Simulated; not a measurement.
Zinc-blende CuCl, treated with r²SCAN-D4 (plane waves, PAW).

Numerical settings: plane-wave cutoff 560 eV, 12×12×12 k mesh, Fermi–Dirac smearing 0.01 eV, no spin polarisation, scalar-relativistic PAW data made under PBE.

Computed at the level's own relaxed cell.

Problem. Give the computed pressure derivative B′ of the bulk modulus, lattice parameter a, bulk modulus B0, band gap and volume per atom.

Solution. 
- pressure derivative B′ of the bulk modulus = 5.0
- lattice parameter a = 5.331 Å
- bulk modulus B0 = 59.6 GPa
- band gap = 1.00 eV (direct)
- volume per atom = 18.94 Å³/atom

Measured, for comparison: band gap 3.39 eV (2 K, zero-point motion not removed; as tabulated in arXiv:1206.3780); lattice constant a 5.409 Å, equilibrium volume per atom 19.79 Å³/atom (low temperature, extrapolated to low temperature; as tabulated in arXiv:1206.3780); bulk modulus 38.1 GPa (temperature not stated, not corrected to a static lattice; as tabulated in Gopakumar et al. (2017), arXiv:1612.07068). Computed (rounded) less measured: band gap -2.39 eV, lattice constant a -1.4 %, bulk modulus +56 %, equilibrium volume per atom -4.3 %.

Static lattice: no zero-point or thermal effects.

Cost on a shared machine: very roughly 70 core-seconds.

The program is a code for electronic structure.
